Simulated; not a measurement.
**Al2S+ (doublet): correlated methods under varied settings**

Aim: run Al2S+ (doublet) at one geometry under a spread of methods and options, and see what each costs and gives.

Computed with an electronic-structure code, Gaussian basis. Level: the settings change from run to run.

35 further runs of the same task are left out: 11 for a known fault of the program, 11 that didn't finish, 13 set aside as unsound or not needed. Runs told in other sessions of the task aren't counted.

**1. What is computed**

The geometry is a PBE0/def2-TZVP stationary point (not a proven minimum) of the parent state, kept for this charge and spin.

3 atoms, charge 1, spin multiplicity 2.

Atoms are counted from 1 here; the program's logs count them from 0.

Bond lengths: Al1–S2 2.194 Å, S2–Al3 2.166 Å. Angles: Al1–S2–Al3 180.0°.

**2. NEVPT2(1,3)/cc-pVDZ**

in.yaml reads:

```yaml
crystal:
  periodic: [false, false, false]
  atoms:
    - {symbol: Al, position_ang: [0.000000, 0.000000, 2.184700]}
    - {symbol: S, position_ang: [0.000000, 0.000000, -0.009600]}
    - {symbol: Al, position_ang: [0.000000, 0.000000, -2.175100]}
basis:
  gaussian: {orbitals: cc-pVDZ, point_charges: [{charge: -0.50, position_ang: [4.323, -0.772, -0.713]}]}
total_charge: 1
magnetization: {spin_polarized: false, initial_magnetization: 1}
correlation: {method: sc_nevpt2, electrons: outside_noble_gas, active_space: {window: {electrons: 1, orbitals: 3}}}
scf: {lower_state_search: off}
```

The run is started by

```console
dft run in.yaml --threads 1 --pin off --events-out ev --progress --plain --max-ram 2393MiB
```

Log:

```text
Functional definition: HF
  name "HF"
  cite "Fock, Z. Phys. 61, 126 (1930) doi:10.1007/BF01340294"
  parent pbe
  exchange = exact_x
  correlation = 0
these checks for a lower state are left out or cut short: stability, starts, cluster_reference, orbital_swaps, neighbouring_geometries, increment
556 factors; integrals over basis functions are off by at most 5.6e-4 eV
mean field evaluation 1: about -23975.3913 eV, gradient 2.9e1 eV
mean field evaluation 2: about -23975.4001 eV, gradient 2.9e1 eV
mean field evaluation 4: about -23978.7855 eV, gradient 1.3e0 eV
mean field evaluation 8: about -23978.8245 eV, gradient 6.7e-1 eV
mean field evaluation 16: about -23978.9758 eV, gradient 5.2e-4 eV
mean field -23978.97576534 eV, -881.2111058426 hartree, gradient 1.6e-6 eV, S^2 0.750000; 0 other end points of the search recorded, 0 dependent functions left out
reference -23978.97576534 eV, -881.2111058426 hartree; 21, 20 occupied and 33, 34 virtual orbitals, 556 factors
state -23978.97576534 eV, -881.2111058426 hartree
state -23978.97576534 eV, -881.2111058426 hartree; corrected -23984.46087932 eV, -881.4126800637 hartree
WARN: 2 active orbitals are nearly empty or full. The corrections depend on them more than the energy does, and are more stable in an active space without them
Total energy: -23984.46087932 eV, -881.4126800637 hartree
Checks for a lower state left out: stability, starts, cluster_reference, orbital_swaps, neighbouring_geometries, increment
```

It took 1.2 s on 1 thread of Arm Neoverse V1, shared host.

From the report: 3 determinants; active occupations 1.00, 0.00, 0.00. The report marks this result as in doubt.

**3. CCSD(T) on UHF/cc-pVDZ**

in.yaml reads:

```yaml
crystal:
  periodic: [false, false, false]
  atoms:
    - {symbol: Al, position_ang: [0.000000, 0.000000, 2.184700]}
    - {symbol: S, position_ang: [0.000000, 0.000000, -0.009600]}
    - {symbol: Al, position_ang: [0.000000, 0.000000, -2.175100]}
basis:
  gaussian: {orbitals: cc-pVDZ, point_charges: [{charge: 1.00, position_ang: [3.654, -0.059, 0.239]}]}
total_charge: 1
magnetization: {spin_polarized: true, initial_magnetization: 1}
correlation: {method: ccsd_t, electrons: valence}
```

Same command.

Log:

```text
Functional definition: HF
  name "HF"
  cite "Fock, Z. Phys. 61, 126 (1930) doi:10.1007/BF01340294"
  parent pbe
  exchange = exact_x
  correlation = 0
556 factors; integrals over basis functions are off by at most 5.6e-4 eV
mean field evaluation 1: about -23970.8501 eV, gradient 2.2e1 eV
mean field evaluation 2: about -23970.8593 eV, gradient 2.2e1 eV
mean field evaluation 4: about -23974.6557 eV, gradient 1.7e0 eV
mean field evaluation 8: about -23974.7628 eV, gradient 1.8e-1 eV
mean field evaluation 16: about -23970.8502 eV, gradient 2.2e1 eV
mean field evaluation 32: about -23974.7731 eV, gradient 3.6e-3 eV
mean field evaluation 64: about -23974.5167 eV, gradient 1.6e0 eV
mean field evaluation 96: about -23973.0853 eV, gradient 7.3e-3 eV
mean field evaluation 128: about -23972.8204 eV, gradient 3.5e-1 eV
mean field evaluation 160: about -23972.7023 eV, gradient 2.3e-1 eV
mean field -23974.77315092 eV, -881.0566626113 hartree, gradient 2.1e-6 eV, S^2 0.812064; 11 other end points of the search recorded, 0 dependent functions left out
determinant -23974.77315092 eV, -881.0566626113 hartree, with singles and doubles -23980.99113612 eV, -881.2851693530 hartree
determinant -23973.08785625 eV, -880.9947291746 hartree, with singles and doubles -23979.19837408 eV, -881.2192865630 hartree
determinant -23972.82177932 eV, -880.9849510278 hartree, with singles and doubles -23978.95723077 eV, -881.2104247100 hartree
15 core orbitals not correlated: weight in the atoms' cores, before any rotation towards them, 1.000 or more for the frozen orbitals, at most 0.000 for the correlated occupied ones
reference -23974.77315092 eV, -881.0566626113 hartree; 6, 5 occupied and 33, 34 virtual orbitals, 556 factors
second order -5.46449014 eV of doubles, -0.00000000 eV of singles
cycle   1  -6.21806479 eV  change   -8.0e-5 eV  update   4.7e-3
cycle   2  -6.22050687 eV  change   -2.4e-3 eV  update   3.8e-3
cycle   3  -6.22024192 eV  change    2.6e-4 eV  update   2.0e-3
cycle   4  -6.22098863 eV  change   -7.5e-4 eV  update   7.0e-4
cycle   5  -6.22183936 eV  change   -8.5e-4 eV  update   2.2e-4
cycle   6  -6.22217612 eV  change   -3.4e-4 eV  update   8.8e-5
cycle   7  -6.22218253 eV  change   -6.4e-6 eV  update   4.0e-5
cycle   8  -6.22216525 eV  change    1.7e-5 eV  update   2.5e-5
cycle   9  -6.22216281 eV  change    2.4e-6 eV  update   1.4e-5
cycle  10  -6.22215779 eV  change    5.0e-6 eV  update   7.4e-6
perturbative correction -0.29369533 eV, -0.0107931044 hartree
Total energy: -23981.28900404 eV, -881.2961157971 hartree
```

Wall time 7.5 s (1 thread of Arm Neoverse V1, shared host).

From the report: ⟨S²⟩ of the determinant 0.812 (pure doublet: 0.75); correlation -6.5159 eV; T1 0.036; largest double amplitude 0.07.

**4. BCCD(T) on ROHF/cc-pVDZ**

in.yaml reads:

```yaml
crystal:
  periodic: [false, false, false]
  atoms:
    - {symbol: Al, position_ang: [0.000000, 0.000000, 2.184700]}
    - {symbol: S, position_ang: [0.000000, 0.000000, -0.009600]}
    - {symbol: Al, position_ang: [0.000000, 0.000000, -2.175100]}
basis:
  gaussian: {orbitals: cc-pVDZ}
total_charge: 1
magnetization: {spin_polarized: false, initial_magnetization: 1}
correlation: {method: bccd_t, electrons: outside_noble_gas}
scf: {lower_state_search: off}
```

Same command.

Log:

```text
Functional definition: HF
  name "HF"
  cite "Fock, Z. Phys. 61, 126 (1930) doi:10.1007/BF01340294"
  parent pbe
  exchange = exact_x
  correlation = 0
these checks for a lower state are left out or cut short: stability, starts, cluster_reference, orbital_swaps, neighbouring_geometries, increment
556 factors; integrals over basis functions are off by at most 5.6e-4 eV
mean field evaluation 1: about -23973.9240 eV, gradient 2.9e1 eV
mean field evaluation 2: about -23973.9328 eV, gradient 2.9e1 eV
mean field evaluation 4: about -23977.3521 eV, gradient 1.2e0 eV
mean field evaluation 8: about -23977.3892 eV, gradient 4.4e-1 eV
mean field evaluation 16: about -23977.5130 eV, gradient 2.2e-4 eV
mean field -23977.51304363 eV, -881.1573518113 hartree, gradient 1.8e-6 eV, S^2 0.750000; 0 other end points of the search recorded, 0 dependent functions left out
15 core orbitals not correlated: weight in the atoms' cores, before any rotation towards them, 1.000 or more for the frozen orbitals, at most 0.000 for the correlated occupied ones
reference -23977.51304363 eV, -881.1573518113 hartree; 6, 5 occupied and 33, 34 virtual orbitals, 556 factors
second order -5.48831873 eV of doubles, -0.04358336 eV of singles
cycle   1  -5.97454168 eV  change   -4.4e-1 eV  update   1.2e-1
cycle   2  -6.22736658 eV  change   -2.5e-1 eV  update   5.4e-2
cycle   3  -6.35642034 eV  change   -1.3e-1 eV  update   5.0e-2
cycle   4  -6.36443637 eV  change   -8.0e-3 eV  update   3.3e-2
cycle   5  -6.41190236 eV  change   -4.7e-2 eV  update   2.6e-2
cycle   6  -6.40463258 eV  change    7.3e-3 eV  update   1.6e-2
cycle   7  -6.39294491 eV  change    1.2e-2 eV  update   8.0e-3
cycle   8  -6.39238380 eV  change    5.6e-4 eV  update   2.7e-3
cycle   9  -6.38708699 eV  change    5.3e-3 eV  update   9.4e-4
cycle  10  -6.38943356 eV  change   -2.3e-3 eV  update   4.7e-4
cycle  11  -6.38848521 eV  change    9.5e-4 eV  update   2.4e-4
cycle  12  -6.38862720 eV  change   -1.4e-4 eV  update   8.9e-5
cycle  13  -6.38861894 eV  change    8.3e-6 eV  update   4.1e-5
cycle  14  -6.38869751 eV  change   -7.9e-5 eV  update   1.7e-5
cycle  15  -6.38869459 eV  change    2.9e-6 eV  update   6.7e-6
perturbative correction -0.32605147 eV, -0.0119821705 hartree
Total energy: -23984.22778969 eV, -881.4041141777 hartree
Checks for a lower state left out: stability, starts, cluster_reference, orbital_swaps, neighbouring_geometries, increment
```

It took 1.6 s on 1 thread of Arm Neoverse V1, shared host.

From the report: correlation -6.7147 eV; largest double amplitude 0.08.

**5. HF (ROHF)/cc-pVDZ**

Edit in.yaml of step 4 so:

```diff
@@ -10,3 +10,4 @@
 magnetization: {spin_polarized: false, initial_magnetization: 1}
-correlation: {method: bccd_t, electrons: outside_noble_gas}
+hamiltonian: {xc: hf}
 scf: {lower_state_search: off}
+output: {forces: true, orbitals: {seedname: orbitals}}
```

Launched as before.

Log:

```text
Functional definition: HF
  name "HF"
  cite "Fock, Z. Phys. 61, 126 (1930) doi:10.1007/BF01340294"
  parent pbe
  exchange = exact_x
  correlation = 0
these checks for a lower state are left out or cut short: stability, starts, cluster_reference, orbital_swaps, neighbouring_geometries, increment
556 factors; integrals over basis functions are off by at most 5.6e-4 eV
mean field evaluation 1: about -23973.9240 eV, gradient 2.9e1 eV
mean field evaluation 2: about -23973.9328 eV, gradient 2.9e1 eV
mean field evaluation 4: about -23977.3521 eV, gradient 1.2e0 eV
mean field evaluation 8: about -23977.3892 eV, gradient 4.4e-1 eV
mean field evaluation 16: about -23977.5130 eV, gradient 2.2e-4 eV
mean field -23977.51304363 eV, -881.1573518113 hartree, gradient 1.8e-6 eV, S^2 0.750000; 0 other end points of the search recorded, 0 dependent functions left out
the calculation of the forces begins
reference -23977.51304363 eV, -881.1573518113 hartree; 21, 20 occupied and 33, 34 virtual orbitals, 556 factors
Total energy: -23977.51304363 eV, -881.1573518113 hartree
Atom 0 at     0.000000     0.000000     2.184700 Å, force    -0.000000     0.000000     2.267029 eV/Å
Atom 1 at     0.000000     0.000000    -0.009600 Å, force     0.000000     0.000000    -3.189097 eV/Å
Atom 2 at     0.000000     0.000000    -2.175100 Å, force    -0.000000    -0.000000     0.922067 eV/Å
Dipole moment:     0.000000    -0.000000    -1.026710 e Å
Checks for a lower state left out: stability, starts, cluster_reference, orbital_swaps, neighbouring_geometries, increment
```

Run time: 0.75 s. Hardware: 1 thread of Arm Neoverse V1, shared host.

**6. CASSCF(1,10)/def2-SVP**

in.yaml reads:

```yaml
crystal:
  periodic: [false, false, false]
  atoms:
    - {symbol: Al, position_ang: [0.000000, 0.000000, 2.184700]}
    - {symbol: S, position_ang: [0.000000, 0.000000, -0.009600]}
    - {symbol: Al, position_ang: [0.000000, 0.000000, -2.175100]}
basis:
  gaussian: {orbitals: def2-SVP}
total_charge: 1
magnetization: {spin_polarized: false, initial_magnetization: 1}
correlation: {active_space: {window: {electrons: 1, orbitals: 10}, states: [{multiplicity: 2, weights: [1, 1]}]}}
```

Launched as before.

Log:

```text
Functional definition: HF
  name "HF"
  cite "Fock, Z. Phys. 61, 126 (1930) doi:10.1007/BF01340294"
  parent pbe
  exchange = exact_x
  correlation = 0
809 factors; integrals over basis functions are off by at most 1.5e-7 eV
mean field evaluation 1: about -23966.3613 eV, gradient 2.8e1 eV
mean field evaluation 2: about -23966.4112 eV, gradient 2.8e1 eV
mean field evaluation 4: about -23969.5386 eV, gradient 1.2e0 eV
mean field evaluation 8: about -23969.5858 eV, gradient 5.0e-1 eV
mean field evaluation 16: about -23969.7134 eV, gradient 1.6e-1 eV
mean field evaluation 32: about -23968.4392 eV, gradient 1.9e-3 eV
mean field evaluation 64: about -23969.2375 eV, gradient 3.8e0 eV
mean field -23969.71540328 eV, -880.8707938139 hartree, gradient 2.0e-6 eV, S^2 0.750000; 7 other end points of the search recorded, 0 dependent functions left out
reference -23969.71540328 eV, -880.8707938139 hartree; 21, 20 occupied and 33, 34 virtual orbitals, 809 factors
state -23969.65910658 eV, -880.8687249482 hartree
state -23965.50780923 eV, -880.7161675845 hartree
Total energy: -23967.58345790 eV, -880.7924462664 hartree
```

Wall time 8.5 s (1 thread of Arm Neoverse V1, shared host).

From the report: 10 determinants; active occupations (of the averaged states) 0.50, 0.50, 0.00, 0.00, 0.00, 0.00, 0.00, 0.00, 0.00, 0.00.

**7. CCSDT(Q)/B on ROHF/STO-3G**

in.yaml reads:

```yaml
crystal:
  periodic: [false, false, false]
  atoms:
    - {symbol: Al, position_ang: [0.000000, 0.000000, 2.184700]}
    - {symbol: S, position_ang: [0.000000, 0.000000, -0.009600]}
    - {symbol: Al, position_ang: [0.000000, 0.000000, -2.175100]}
basis:
  gaussian: {orbitals: STO-3G, point_charges: [{charge: 1.00, position_ang: [4.110, 0.844, 0.623]}]}
total_charge: 1
magnetization: {spin_polarized: false, initial_magnetization: 1}
correlation: {method: ccsdt_q_b, electrons: valence, diis_vectors: 1}
scf: {lower_state_search: off}
```

The command is unchanged.

Log:

```text
Functional definition: HF
  name "HF"
  cite "Fock, Z. Phys. 61, 126 (1930) doi:10.1007/BF01340294"
  parent pbe
  exchange = exact_x
  correlation = 0
these checks for a lower state are left out or cut short: stability, starts, cluster_reference, orbital_swaps, neighbouring_geometries, increment
460 factors; integrals over basis functions are off by at most 2.7e-8 eV
mean field evaluation 1: about -23696.4780 eV, gradient 2.4e1 eV
mean field evaluation 2: about -23696.4982 eV, gradient 2.4e1 eV
mean field evaluation 4: about -23700.4187 eV, gradient 7.4e-1 eV
mean field evaluation 8: about -23700.4315 eV, gradient 1.7e-2 eV
mean field -23700.43147548 eV, -870.9747919943 hartree, gradient 2.7e-6 eV, S^2 0.750000; 0 other end points of the search recorded, 0 dependent functions left out
15 core orbitals not correlated: weight in the atoms' cores, before any rotation towards them, 1.000 or more for the frozen orbitals, at most 0.000 for the correlated occupied ones
reference -23700.43147548 eV, -870.9747919943 hartree; 6, 5 occupied and 6, 7 virtual orbitals, 460 factors
second order -1.81547103 eV of doubles, -0.12418329 eV of singles
cycle   1  -2.33844009 eV  change   -3.9e-1 eV  update   1.2e-1
cycle   2  -2.65719998 eV  change   -3.2e-1 eV  update   6.6e-2
cycle   3  -2.73046062 eV  change   -7.3e-2 eV  update   4.4e-2
cycle   4  -2.83483152 eV  change   -1.0e-1 eV  update   2.7e-2
cycle   5  -2.85634734 eV  change   -2.2e-2 eV  update   2.1e-2
cycle   6  -2.89281843 eV  change   -3.6e-2 eV  update   1.5e-2
cycle   7  -2.89813333 eV  change   -5.3e-3 eV  update   1.2e-2
cycle   8  -2.91777181 eV  change   -2.0e-2 eV  update   8.8e-3
cycle   9  -2.91988908 eV  change   -2.1e-3 eV  update   7.2e-3
cycle  10  -2.92969030 eV  change   -9.8e-3 eV  update   5.5e-3
cycle  11  -2.93049592 eV  change   -8.1e-4 eV  update   4.4e-3
cycle  12  -2.93647022 eV  change   -6.0e-3 eV  update   3.4e-3
cycle  13  -2.93680590 eV  change   -3.4e-4 eV  update   2.8e-3
cycle  14  -2.94013806 eV  change   -3.3e-3 eV  update   2.2e-3
cycle  15  -2.94028170 eV  change   -1.4e-4 eV  update   1.8e-3
cycle  16  -2.94238506 eV  change   -2.1e-3 eV  update   1.4e-3
cycle  17  -2.94240625 eV  change   -2.1e-5 eV  update   1.1e-3
cycle  18  -2.94365467 eV  change   -1.2e-3 eV  update   9.2e-4
cycle  19  -2.94365216 eV  change    2.5e-6 eV  update   7.5e-4
cycle  20  -2.94444341 eV  change   -7.9e-4 eV  update   6.0e-4
cycle  21  -2.94440871 eV  change    3.5e-5 eV  update   5.0e-4
cycle  22  -2.94490804 eV  change   -5.0e-4 eV  update   4.1e-4
cycle  23  -2.94488167 eV  change    2.6e-5 eV  update   3.3e-4
cycle  24  -2.94519379 eV  change   -3.1e-4 eV  update   2.8e-4
cycle  25  -2.94516144 eV  change    3.2e-5 eV  update   2.3e-4
cycle  26  -2.94537216 eV  change   -2.1e-4 eV  update   1.9e-4
cycle  27  -2.94534964 eV  change    2.3e-5 eV  update   1.6e-4
cycle  28  -2.94547836 eV  change   -1.3e-4 eV  update   1.4e-4
cycle  29  -2.94545622 eV  change    2.2e-5 eV  update   1.2e-4
cycle  30  -2.94555046 eV  change   -9.4e-5 eV  update   1.0e-4
cycle  31  -2.94553407 eV  change    1.6e-5 eV  update   8.5e-5
cycle  32  -2.94559041 eV  change   -5.6e-5 eV  update   7.5e-5
cycle  33  -2.94557515 eV  change    1.5e-5 eV  update   6.6e-5
cycle  34  -2.94562149 eV  change   -4.6e-5 eV  update   5.9e-5
cycle  35  -2.94560907 eV  change    1.2e-5 eV  update   5.3e-5
cycle  36  -2.94563595 eV  change   -2.7e-5 eV  update   4.8e-5
cycle  37  -2.94562449 eV  change    1.1e-5 eV  update   4.3e-5
cycle  38  -2.94565062 eV  change   -2.6e-5 eV  update   4.0e-5
cycle  39  -2.94564013 eV  change    1.0e-5 eV  update   3.6e-5
cycle  40  -2.94565463 eV  change   -1.5e-5 eV  update   3.4e-5
cycle  41  -2.94564528 eV  change    9.4e-6 eV  update   3.1e-5
cycle  42  -2.94566223 eV  change   -1.7e-5 eV  update   2.9e-5
cycle  43  -2.94565317 eV  change    9.1e-6 eV  update   2.7e-5
cycle  44  -2.94566201 eV  change   -8.8e-6 eV  update   2.5e-5
cycle  45  -2.94565478 eV  change    7.2e-6 eV  update   2.3e-5
cycle  46  -2.94566652 eV  change   -1.2e-5 eV  update   2.2e-5
cycle  47  -2.94565881 eV  change    7.7e-6 eV  update   2.0e-5
cycle  48  -2.94566493 eV  change   -6.1e-6 eV  update   1.9e-5
cycle  49  -2.94565940 eV  change    5.5e-6 eV  update   1.8e-5
cycle  50  -2.94566781 eV  change   -8.4e-6 eV  update   1.6e-5
cycle  51  -2.94566134 eV  change    6.5e-6 eV  update   1.5e-5
cycle  52  -2.94566593 eV  change   -4.6e-6 eV  update   1.4e-5
cycle  53  -2.94566188 eV  change    4.0e-6 eV  update   1.3e-5
cycle  54  -2.94566792 eV  change   -6.0e-6 eV  update   1.2e-5
cycle  55  -2.94566263 eV  change    5.3e-6 eV  update   1.2e-5
cycle  56  -2.94566625 eV  change   -3.6e-6 eV  update   1.1e-5
cycle  57  -2.94566328 eV  change    3.0e-6 eV  update   1.0e-5
cycle  58  -2.94566754 eV  change   -4.3e-6 eV  update   9.5e-6
cycle  59  -2.94566341 eV  change    4.1e-6 eV  update   8.8e-6
cycle  60  -2.94566638 eV  change   -3.0e-6 eV  update   8.2e-6
cycle  61  -2.94566418 eV  change    2.2e-6 eV  update   7.7e-6
cycle  62  -2.94566712 eV  change   -2.9e-6 eV  update   7.2e-6
cycle  63  -2.94566391 eV  change    3.2e-6 eV  update   6.7e-6
cycle  64  -2.94566639 eV  change   -2.5e-6 eV  update   6.3e-6
cycle  65  -2.94566477 eV  change    1.6e-6 eV  update   5.8e-6
cycle  66  -2.94566686 eV  change   -2.1e-6 eV  update   5.5e-6
cycle  67  -2.94566437 eV  change    2.5e-6 eV  update   5.1e-6
cycle  68  -2.94566633 eV  change   -2.0e-6 eV  update   4.8e-6
cycle  69  -2.94566504 eV  change    1.3e-6 eV  update   4.4e-6
cycle  70  -2.94566655 eV  change   -1.5e-6 eV  update   4.2e-6
cycle  71  -2.94566479 eV  change    1.8e-6 eV  update   3.9e-6
cycle  72  -2.94566638 eV  change   -1.6e-6 eV  update   3.6e-6
cycle  73  -2.94566538 eV  change    1.0e-6 eV  update   3.4e-6
cycle  74  -2.94566635 eV  change   -9.7e-7 eV  update   3.2e-6
cycle  75  -2.94566501 eV  change    1.3e-6 eV  update   3.0e-6
cycle  76  -2.94566627 eV  change   -1.3e-6 eV  update   2.8e-6
cycle  77  -2.94566540 eV  change    8.7e-7 eV  update   2.6e-6
cycle  78  -2.94566613 eV  change   -7.3e-7 eV  update   2.4e-6
cycle  79  -2.94566520 eV  change    9.4e-7 eV  update   2.2e-6
cycle  80  -2.94566624 eV  change   -1.0e-6 eV  update   2.1e-6
cycle   1  -2.94566573 eV  update   1.8e-6
cycle   2  -2.94566501 eV  change    7.3e-7 eV  update   1.7e-6
cycle   3  -2.94566586 eV  change   -8.5e-7 eV  update   1.6e-6
cycle   4  -2.94566521 eV  change    6.5e-7 eV  update   1.5e-6
cycle   5  -2.94566558 eV  change   -3.7e-7 eV  update   1.4e-6
perturbative correction 0.00188235 eV, 0.0000691751 hartree
Total energy: -23703.37525870 eV, -871.0829740325 hartree
Checks for a lower state left out: stability, starts, cluster_reference, orbital_swaps, neighbouring_geometries, increment
```

Wall time 2.2 s (1 thread of Arm Neoverse V1, shared host).

From the report: correlation -2.9438 eV; T1 0.042; largest double amplitude 0.12.

(Part 1 of 2 ends here.)
